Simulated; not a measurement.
**Polymorphs of YSn3**

The calculation used an electronic-structure code, DFT PBE, scalar-relativistic, plane waves, PAW. All cells share a 420 eV cutoff and Γ-centred k meshes spaced at most 0.3 Å⁻¹ (0.19 for metals, 2π included).

These are static lattice energies at zero pressure. Only the structures computed here compete, so a lower one can exist. For metals, differences of a few meV/atom aren't resolved. No run is spin-polarised.

```csv
#,started from,space group,atoms,V (Å³/atom),ΔE (meV/atom),gap on mesh (eV)
1,database cell,Pm-3m (No. 221),4,26.4,0,0.00
2,database cell,I4/mmm (No. 139),4,26.6,24,0.00
3,Ni3Sn (D0_19) type,P6_3/mmc (No. 194),8,26.7,27,0.00
4,database cell,Amm2 (No. 38),8,27.4,50,0.00
5,Li3N type,P6/mmm (No. 191),4,39.3,694,0.00
```

The lowest structure: Space group Pm-3m (No. 221), cubic, a = 4.726 Å. Y has 12 Sn at 3.34 Å; around Sn lie 4 Y at 3.34 Å and 8 Sn at 3.34 Å. Its energy against the elements is -0.43 eV/atom. The zero of energy is the lowest elemental structures computed at the same level; no fitted shifts are applied.

```xyz
4
Lattice="4.7264 0.0000 0.0000 0.0000 4.7264 0.0000 0.0000 0.0000 4.7264" Properties=species:S:1:pos:R:3 pbc="T T T"
Y     0.0000    0.0000    0.0000
Sn    0.0000    2.3632    2.3632
Sn    2.3632    0.0000    2.3632
Sn    2.3632    2.3632    0.0000
```

The second: Space group I4/mmm (No. 139), tetragonal, a = 4.485 Å, c = 10.566 Å. Y has 4 Sn at 3.17 Å and 8 Sn at 3.47 Å; around Sn on Wyckoff site b (1 atom of the primitive cell) lie 4 Y at 3.17 Å and 8 Sn at 3.47 Å; Sn on Wyckoff site d (2 atoms of the primitive cell) has 4 Sn at 3.17 Å, 4 Sn at 3.47 Å and 4 Y at 3.47 Å.

Cost: 10 of the runs behind this (inputs of 2 to 8 atoms) needed 6.6 s to 3.9 min of wall time each (median 34 s), on 1 to 4 threads of various Arm Neoverse and Intel Xeon processors (where recorded). Launch command of the longest: `dft run input.yaml --threads 1 --pin off --max-ram 2560MiB --backend cpu --events-out ev --progress --plain --runs-dir out`. Some hosts were shared with other jobs. The program was a development build.
